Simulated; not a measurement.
# AlPH₄+ (quartet): correlated methods under varied settings, part 2 of 2

Gaussian basis; the settings change from run to run. Earlier steps stand in the parts before.

## 8. BCCD on UHF/cc-pVDZ

Input file in.yaml:

```yaml
crystal:
  periodic: [false, false, false]
  atoms:
    - {symbol: Al, position_ang: [0.035572, -0.099368, 1.314200]}
    - {symbol: P, position_ang: [0.056378, 0.101792, -1.121922]}
    - {symbol: H, position_ang: [-1.211925, -0.903411, 0.557786]}
    - {symbol: H, position_ang: [-0.379300, 1.294008, 1.970397]}
    - {symbol: H, position_ang: [0.147375, -1.224328, -1.603666]}
    - {symbol: H, position_ang: [-1.240858, 0.365653, -1.627923]}
basis:
  gaussian: {orbitals: cc-pVDZ}
total_charge: 1
magnetization: {spin_polarized: true, initial_magnetization: 3}
hamiltonian: {pseudopotentials: {relativity: scalar}}
correlation: {method: bccd, electrons: outside_noble_gas, diis_vectors: 1}
accuracy: high
output: {forces: true}
```

Run with:

```bash
$ dft run in.yaml --threads 1 --pin off --events-out ev --progress --plain --max-ram 2393MiB
```

The log of the run:

```text
Functional definition: HF
  name "HF"
  cite "Fock, Z. Phys. 61, 126 (1930) doi:10.1007/BF01340294"
  parent pbe
  exchange = exact_x
  correlation = 0
1294 factors; integrals over basis functions are off by at most 3.3e-9 eV
mean field evaluation 1: about -15934.2177 eV, gradient 1.2e1 eV
mean field evaluation 2: about -15934.2670 eV, gradient 1.2e1 eV
mean field evaluation 4: about -15936.2467 eV, gradient 2.3e0 eV
mean field evaluation 8: about -15936.5203 eV, gradient 3.9e-1 eV
mean field evaluation 16: about -15936.5400 eV, gradient 2.3e-1 eV
mean field evaluation 32: about -15936.3578 eV, gradient 1.2e0 eV
mean field evaluation 64: about -15936.5547 eV, gradient 4.8e-1 eV
mean field evaluation 96: about -15936.1156 eV, gradient 2.8e0 eV
mean field evaluation 128: about -15935.7437 eV, gradient 4.5e-3 eV
mean field evaluation 160: about -15936.7477 eV, gradient 1.4e-2 eV
mean field evaluation 192: about -15932.5326 eV, gradient 6.9e0 eV
mean field evaluation 224: about -15932.5750 eV, gradient 3.9e0 eV
mean field -15936.74773684 eV, -585.6646770133 hartree, gradient 2.8e-8 eV, S^2 3.767660; 6 other end points of the search recorded, 0 dependent functions left out
determinant -15936.74773684 eV, -585.6646770133 hartree, with singles and doubles -15941.91202499 eV, -585.8544611025 hartree
determinant -15935.74366855 eV, -585.6277781843 hartree, with singles and doubles -15941.38719804 eV, -585.8351740675 hartree
determinant -15936.74773684 eV, -585.6646770133 hartree, with singles and doubles -15941.93646074 eV, -585.8553590994 hartree
determinant -15935.74366855 eV, -585.6277781843 hartree, with singles and doubles -15941.38403557 eV, -585.8350578492 hartree
10 core orbitals not correlated: weight in the atoms' cores, before any rotation towards them, 1.000 or more for the frozen orbitals, at most 0.000 for the correlated occupied ones
reference -15936.74773684 eV, -585.6646770133 hartree; 7, 4 occupied and 39, 42 virtual orbitals, 1294 factors
second order -4.04580755 eV of doubles, -0.00000000 eV of singles
cycle   1  -5.21483600 eV  change   -2.6e-2 eV  update   3.2e-2
cycle   2  -5.19782078 eV  change    1.7e-2 eV  update   1.0e-2
cycle   3  -5.19218569 eV  change    5.6e-3 eV  update   6.2e-3
cycle   4  -5.19321553 eV  change   -1.0e-3 eV  update   4.3e-3
cycle   5  -5.19480616 eV  change   -1.6e-3 eV  update   3.6e-3
cycle   6  -5.19558981 eV  change   -7.8e-4 eV  update   3.1e-3
cycle   7  -5.19787070 eV  change   -2.3e-3 eV  update   2.7e-3
cycle   8  -5.19952563 eV  change   -1.7e-3 eV  update   2.4e-3
cycle   9  -5.20073908 eV  change   -1.2e-3 eV  update   1.9e-3
cycle  10  -5.20111642 eV  change   -3.8e-4 eV  update   1.6e-3
cycle  11  -5.20085123 eV  change    2.7e-4 eV  update   1.1e-3
cycle  12  -5.20022229 eV  change    6.3e-4 eV  update   7.6e-4
cycle  13  -5.19991496 eV  change    3.1e-4 eV  update   5.1e-4
cycle  14  -5.19974932 eV  change    1.7e-4 eV  update   3.8e-4
cycle  15  -5.19968779 eV  change    6.2e-5 eV  update   3.1e-4
cycle  16  -5.19962589 eV  change    6.2e-5 eV  update   2.6e-4
cycle  17  -5.19960361 eV  change    2.2e-5 eV  update   2.2e-4
cycle  18  -5.19958246 eV  change    2.1e-5 eV  update   1.9e-4
cycle  19  -5.19958511 eV  change   -2.7e-6 eV  update   1.7e-4
cycle  20  -5.19958021 eV  change    4.9e-6 eV  update   1.6e-4
cycle  21  -5.19958489 eV  change   -4.7e-6 eV  update   1.5e-4
cycle  22  -5.19958051 eV  change    4.4e-6 eV  update   1.4e-4
cycle  23  -5.19958446 eV  change   -4.0e-6 eV  update   1.3e-4
cycle  24  -5.19958319 eV  change    1.3e-6 eV  update   1.2e-4
cycle  25  -5.19958936 eV  change   -6.2e-6 eV  update   1.2e-4
cycle  26  -5.19958947 eV  change   -1.1e-7 eV  update   1.0e-4
cycle  27  -5.19959672 eV  change   -7.2e-6 eV  update   7.7e-5
cycle  28  -5.19959185 eV  change    4.9e-6 eV  update   5.9e-5
cycle  29  -5.19959331 eV  change   -1.5e-6 eV  update   5.1e-5
cycle  30  -5.19959228 eV  change    1.0e-6 eV  update   4.9e-5
cycle  31  -5.19959317 eV  change   -8.9e-7 eV  update   4.7e-5
cycle  32  -5.19959179 eV  change    1.4e-6 eV  update   4.4e-5
cycle  33  -5.19959458 eV  change   -2.8e-6 eV  update   3.5e-5
cycle  34  -5.19959296 eV  change    1.6e-6 eV  update   2.6e-5
cycle  35  -5.19959410 eV  change   -1.1e-6 eV  update   2.1e-5
cycle  36  -5.19959366 eV  change    4.4e-7 eV  update   2.0e-5
cycle  37  -5.19959407 eV  change   -4.1e-7 eV  update   1.9e-5
cycle  38  -5.19959384 eV  change    2.4e-7 eV  update   1.8e-5
cycle  39  -5.19959504 eV  change   -1.2e-6 eV  update   1.6e-5
cycle  40  -5.19959437 eV  change    6.8e-7 eV  update   1.2e-5
cycle  41  -5.19959490 eV  change   -5.4e-7 eV  update   9.3e-6
cycle  42  -5.19959454 eV  change    3.6e-7 eV  update   8.2e-6
cycle  43  -5.19959465 eV  change   -1.1e-7 eV  update   7.8e-6
cycle  44  -5.19959445 eV  change    2.0e-7 eV  update   7.5e-6
cycle  45  -5.19959465 eV  change   -2.0e-7 eV  update   7.0e-6
cycle  46  -5.19959432 eV  change    3.4e-7 eV  update   5.7e-6
cycle  47  -5.19959465 eV  change   -3.3e-7 eV  update   4.2e-6
cycle  48  -5.19959451 eV  change    1.4e-7 eV  update   3.5e-6
cycle  49  -5.19959462 eV  change   -1.1e-7 eV  update   3.2e-6
cycle  50  -5.19959460 eV  change    2.0e-8 eV  update   3.1e-6
cycle  51  -5.19959475 eV  change   -1.5e-7 eV  update   3.0e-6
cycle  52  -5.19959470 eV  change    4.3e-8 eV  update   2.6e-6
cycle  53  -5.19959486 eV  change   -1.6e-7 eV  update   2.0e-6
cycle  54  -5.19959475 eV  change    1.1e-7 eV  update   1.5e-6
cycle  55  -5.19959478 eV  change   -3.6e-8 eV  update   1.3e-6
cycle  56  -5.19959475 eV  change    3.7e-8 eV  update   1.3e-6
cycle  57  -5.19959475 eV  change   -5.8e-9 eV  update   1.2e-6
cycle  58  -5.19959468 eV  change    7.0e-8 eV  update   1.1e-6
cycle  59  -5.19959472 eV  change   -4.0e-8 eV  update   9.5e-7
cycle  60  -5.19959469 eV  change    3.8e-8 eV  update   7.2e-7
cycle  61  -5.19959473 eV  change   -4.2e-8 eV  update   5.9e-7
cycle  62  -5.19959472 eV  change    7.1e-9 eV  update   5.5e-7
cycle  63  -5.19959474 eV  change   -1.7e-8 eV  update   5.3e-7
cycle  64  -5.19959474 eV  change   -3.8e-9 eV  update   5.1e-7
cycle  65  -5.19959478 eV  change   -4.1e-8 eV  update   4.5e-7
cycle  66  -5.19959477 eV  change    1.5e-8 eV  update   3.6e-7
cycle  67  -5.19959478 eV  change   -1.3e-8 eV  update   2.8e-7
cycle  68  -5.19959477 eV  change    1.5e-8 eV  update   2.4e-7
cycle  69  -5.19959477 eV  change   -1.4e-9 eV  update   2.2e-7
cycle  70  -5.19959476 eV  change    8.6e-9 eV  update   2.1e-7
cycle  71  -5.19959476 eV  change   6.2e-10 eV  update   2.0e-7
cycle  72  -5.19959475 eV  change    1.3e-8 eV  update   1.7e-7
cycle  73  -5.19959475 eV  change   -9.1e-9 eV  update   1.4e-7
cycle  74  -5.19959475 eV  change    3.1e-9 eV  update   1.1e-7
cycle  75  -5.19959476 eV  change   -5.6e-9 eV  update   1.0e-7
cycle  76  -5.19959476 eV  change   1.8e-10 eV  update   9.9e-8
cycle  77  -5.19959476 eV  change   -4.8e-9 eV  update   9.5e-8
cycle  78  -5.19959476 eV  change  -4.7e-10 eV  update   8.8e-8
cycle  79  -5.19959477 eV  change   -6.0e-9 eV  update   7.4e-8
cycle  80  -5.19959476 eV  change    3.7e-9 eV  update   5.9e-8
cycle  81  -5.19959477 eV  change   -1.4e-9 eV  update   5.0e-8
cycle  82  -5.19959476 eV  change    2.1e-9 eV  update   4.5e-8
cycle  83  -5.19959476 eV  change  -2.3e-10 eV  update   4.3e-8
cycle  84  -5.19959476 eV  change    1.9e-9 eV  update   4.1e-8
cycle  85  -5.19959476 eV  change  -6.6e-10 eV  update   3.7e-8
cycle  86  -5.19959476 eV  change    1.8e-9 eV  update   3.1e-8
cycle  87  -5.19959476 eV  change   -1.7e-9 eV  update   2.6e-8
cycle  88  -5.19959476 eV  change   5.6e-10 eV  update   2.3e-8
cycle  89  -5.19959476 eV  change  -8.3e-10 eV  update   2.1e-8
cycle  90  -5.19959476 eV  change   1.4e-10 eV  update   2.0e-8
cycle  91  -5.19959476 eV  change  -9.6e-10 eV  update   1.9e-8
cycle  92  -5.19959476 eV  change   3.5e-10 eV  update   1.7e-8
cycle  93  -5.19959476 eV  change  -9.0e-10 eV  update   1.4e-8
cycle  94  -5.19959476 eV  change   6.8e-10 eV  update   1.2e-8
cycle  95  -5.19959476 eV  change  -3.2e-10 eV  update   1.0e-8
cycle  96  -5.19959476 eV  change   3.1e-10 eV  update   9.8e-9
cycle  97  -5.19959476 eV  change  -1.4e-10 eV  update   9.3e-9
cycle  98  -5.19959476 eV  change   3.5e-10 eV  update   8.7e-9
cycle  99  -5.19959476 eV  change  -3.1e-10 eV  update   7.7e-9
cycle 100  -5.19959476 eV  change   3.1e-10 eV  update   6.4e-9
cycle 101  -5.19959476 eV  change  -3.1e-10 eV  update   5.4e-9
cycle 102  -5.19959476 eV  change   1.3e-10 eV  update   4.9e-9
cycle 103  -5.19959476 eV  change  -1.4e-10 eV  update   4.6e-9
cycle 104  -5.19959476 eV  change   6.7e-11 eV  update   4.4e-9
cycle 105  -5.19959476 eV  change  -1.9e-10 eV  update   4.1e-9
cycle 106  -5.19959476 eV  change   1.3e-10 eV  update   3.6e-9
cycle 107  -5.19959476 eV  change  -1.7e-10 eV  update   3.0e-9
cycle 108  -5.19959476 eV  change   1.2e-10 eV  update   2.5e-9
cycle 109  -5.19959476 eV  change  -7.0e-11 eV  update   2.3e-9
cycle 110  -5.19959476 eV  change   5.3e-11 eV  update   2.2e-9
cycle 111  -5.19959476 eV  change  -4.8e-11 eV  update   2.1e-9
cycle 112  -5.19959476 eV  change   6.9e-11 eV  update   1.9e-9
cycle 113  -5.19959476 eV  change  -8.5e-11 eV  update   1.6e-9
cycle 114  -5.19959476 eV  change   6.5e-11 eV  update   1.4e-9
cycle 115  -5.19959476 eV  change  -5.8e-11 eV  update   1.2e-9
cycle 116  -5.19959476 eV  change   2.9e-11 eV  update   1.1e-9
cycle 117  -5.19959476 eV  change  -2.6e-11 eV  update   1.0e-9
cycle 118  -5.19959476 eV  change   2.0e-11 eV  update  9.7e-10
cycle 119  -5.19959476 eV  change  -4.1e-11 eV  update  8.9e-10
cycle 120  -5.19959476 eV  change   3.3e-11 eV  update  7.6e-10
cycle 121  -5.19959476 eV  change  -3.5e-11 eV  update  6.3e-10
cycle 122  -5.19959476 eV  change   2.3e-11 eV  update  5.5e-10
the calculation of the forces begins
Total energy: -15941.94733161 eV, -585.8557585965 hartree
Relativity: scalar
Atom 0 at     0.035572    -0.099368     1.314200 Å, force     2.252872    -0.744934     0.815842 eV/Å
Atom 1 at     0.056378     0.101792    -1.121922 Å, force     0.266417     0.311043    -1.259631 eV/Å
Atom 2 at    -1.211925    -0.903411     0.557786 Å, force    -1.752923    -0.498005     0.518005 eV/Å
Atom 3 at    -0.379300     1.294008     1.970397 Å, force    -0.965839     0.787961     0.238859 eV/Å
Atom 4 at     0.147375    -1.224328    -1.603666 Å, force     0.192513    -0.153576    -0.120424 eV/Å
Atom 5 at    -1.240858     0.365653    -1.627923 Å, force     0.006959     0.297510    -0.192651 eV/Å
Dipole moment:    -0.231904    -0.028969     0.166222 e Å
```

It took 46 s on 1 thread of Arm Neoverse V2, shared host; peak memory 0.46 GiB.

From the report: ⟨S²⟩ of the determinant 3.768 (pure quartet: 3.75); correlation -5.1996 eV; largest double amplitude 0.07.

## 9. CASSCF(3,8)/STO-3G

Edit in.yaml of step 8 so:

```diff
@@ -10,8 +10,5 @@
 basis:
-  gaussian: {orbitals: cc-pVDZ}
+  gaussian: {orbitals: STO-3G}
 total_charge: 1
-magnetization: {spin_polarized: true, initial_magnetization: 3}
-hamiltonian: {pseudopotentials: {relativity: scalar}}
-correlation: {method: bccd, electrons: outside_noble_gas, diis_vectors: 1}
-accuracy: high
-output: {forces: true}
+magnetization: {spin_polarized: false, initial_magnetization: 3}
+correlation: {active_space: {window: {electrons: 3, orbitals: 8}}}
```

The command is unchanged.

The log of the run:

```text
Functional definition: HF
  name "HF"
  cite "Fock, Z. Phys. 61, 126 (1930) doi:10.1007/BF01340294"
  parent pbe
  exchange = exact_x
  correlation = 0
242 factors; integrals over basis functions are off by at most 3.7e-5 eV
mean field evaluation 1: about -15723.3158 eV, gradient 7.7e0 eV
mean field evaluation 2: about -15723.3469 eV, gradient 7.7e0 eV
mean field evaluation 4: about -15724.0937 eV, gradient 1.4e0 eV
mean field evaluation 8: about -15723.9754 eV, gradient 2.8e0 eV
mean field evaluation 16: about -15724.5494 eV, gradient 7.7e-3 eV
mean field -15724.54938423 eV, -577.8665313882 hartree, gradient 1.7e-6 eV, S^2 3.750000; 1 other end points of the search recorded, 0 dependent functions left out
reference -15724.54938423 eV, -577.8665313882 hartree; 17, 14 occupied and 5, 8 virtual orbitals, 242 factors
state -15724.55371542 eV, -577.8666905563 hartree
Total energy: -15724.55371542 eV, -577.8666905563 hartree
```

It took 0.22 s on 1 thread of Arm Neoverse V2, shared host.

From the report: 56 determinants; active occupations 1.00, 1.00, 1.00, 0.00, 0.00, 0.00, 0.00, 0.00.

## 10. CCSD on ROHF/def2-mTZVP

Edit in.yaml of step 9 so:

```diff
@@ -10,5 +10,6 @@
 basis:
-  gaussian: {orbitals: STO-3G}
+  gaussian: {orbitals: def2-mTZVP}
 total_charge: 1
 magnetization: {spin_polarized: false, initial_magnetization: 3}
-correlation: {active_space: {window: {electrons: 3, orbitals: 8}}}
+correlation: {method: ccsd, electrons: valence}
+scf: {lower_state_search: off}
```

The command is unchanged.

The log of the run:

```text
Functional definition: HF
  name "HF"
  cite "Fock, Z. Phys. 61, 126 (1930) doi:10.1007/BF01340294"
  parent pbe
  exchange = exact_x
  correlation = 0
these checks for a lower state are left out or cut short: stability, starts, cluster_reference, orbital_swaps, neighbouring_geometries, increment
513 factors; integrals over basis functions are off by at most 8.0e-4 eV
mean field evaluation 1: about -15903.1221 eV, gradient 1.4e1 eV
mean field evaluation 2: about -15903.3835 eV, gradient 1.4e1 eV
mean field evaluation 4: about -15905.3301 eV, gradient 2.7e0 eV
mean field evaluation 8: about -15905.4931 eV, gradient 1.4e0 eV
mean field evaluation 16: about -15905.9623 eV, gradient 2.5e-3 eV
mean field -15905.96233835 eV, -584.5333344860 hartree, gradient 2.2e-6 eV, S^2 3.750000; 0 other end points of the search recorded, 0 dependent functions left out
10 core orbitals not correlated: weight in the atoms' cores, before any rotation towards them, 1.000 or more for the frozen orbitals, at most 0.000 for the correlated occupied ones
reference -15905.96233835 eV, -584.5333344860 hartree; 7, 4 occupied and 39, 42 virtual orbitals, 513 factors
second order -3.30594486 eV of doubles, -0.06666877 eV of singles
cycle   1  -3.99657905 eV  change   -6.2e-1 eV  update   7.7e-2
cycle   2  -4.32007889 eV  change   -3.2e-1 eV  update   4.1e-2
cycle   3  -4.36510206 eV  change   -4.5e-2 eV  update   2.4e-2
cycle   4  -4.38489656 eV  change   -2.0e-2 eV  update   1.7e-2
cycle   5  -4.39852100 eV  change   -1.4e-2 eV  update   1.3e-2
cycle   6  -4.40775405 eV  change   -9.2e-3 eV  update   1.0e-2
cycle   7  -4.42069253 eV  change   -1.3e-2 eV  update   8.0e-3
cycle   8  -4.43196375 eV  change   -1.1e-2 eV  update   5.2e-3
cycle   9  -4.43092406 eV  change    1.0e-3 eV  update   2.7e-3
cycle  10  -4.43315630 eV  change   -2.2e-3 eV  update   1.3e-3
cycle  11  -4.43435108 eV  change   -1.2e-3 eV  update   6.5e-4
cycle  12  -4.43422934 eV  change    1.2e-4 eV  update   2.8e-4
cycle  13  -4.43412461 eV  change    1.0e-4 eV  update   1.3e-4
cycle  14  -4.43401648 eV  change    1.1e-4 eV  update   5.5e-5
cycle  15  -4.43402017 eV  change   -3.7e-6 eV  update   2.4e-5
cycle  16  -4.43403894 eV  change   -1.9e-5 eV  update   1.1e-5
cycle  17  -4.43404458 eV  change   -5.6e-6 eV  update   4.4e-6
Total energy: -15910.39638294 eV, -584.6962826190 hartree
Checks for a lower state left out: stability, starts, cluster_reference, orbital_swaps, neighbouring_geometries, increment
```

Run time: 1.3 s. Hardware: 1 thread of Arm Neoverse V2, shared host.

From the report: correlation -4.4340 eV; T1 0.073; largest double amplitude 0.05.

## 11. The runs in one table

Where basis and cores are those of an earlier UCCSDT(Q)/cc-pVDZ run (-15911.5851 eV), and the records show the same count of frozen orbitals and kind of state, the miss against it is given; a blank cell means that this couldn't be shown.

| level | correlated | functions | energy (eV) | from UCCSDT(Q) (meV) | time |
| --- | --- | --- | --- | --- | --- |
| CCSD(T) on ROHF/cc-pVDZ (relativity set) | outside noble gas | 56 | -15942.1189 |  | 12 s |
| BCCD on ROHF/cc-pVDZ | outside noble gas | 56 | -15911.3652 | 220.0 | 8 s |
| CCSD(T) on UHF/cc-pVDZ | valence | 56 | -15911.5197 | 65.5 | 8 s |
| CASSCF(3,5)/STO-3G (mean of several states) |  | 22 | -15719.0774 |  | 0.37 s |
| HF (UHF)/cc-pVDZ |  | 56 | -15906.1735 | 5411.6 | 2 s |
| BCCD/cc-pVDZ (on PBE0 orbitals) | outside noble gas | 56 | -15911.2952 | 290.0 | 14 s |
| BCCD on UHF/cc-pVDZ (relativity set) | outside noble gas | 56 | -15941.9473 |  | 46 s |
| CASSCF(3,8)/STO-3G |  | 22 | -15724.5537 |  | 0.22 s |
| CCSD on ROHF/def2-mTZVP | valence | 56 | -15910.3964 |  | 1.3 s |

## 12. Results

The summary covers parts 1 to 2.

```
quantity                                       value
    runs                                           9
quickest                  CASSCF(3,8)/STO-3G, 0.22 s
 slowest  BCCD on UHF/cc-pVDZ (relativity set), 46 s
```

What this shows: Total energies in different bases, with other cores or another treatment of relativity can't be set against each other. BCCD on UHF/cc-pVDZ (relativity set) took 209 times as long as CASSCF(3,8)/STO-3G; the jobs differ in more than the method. Among the correlated runs with a miss given, it spans +65 to +290 meV. Hartree-Fock, CASSCF and CASCI lack dynamic correlation by design. Cores frozen from Kohn-Sham orbitals shift the total energy.
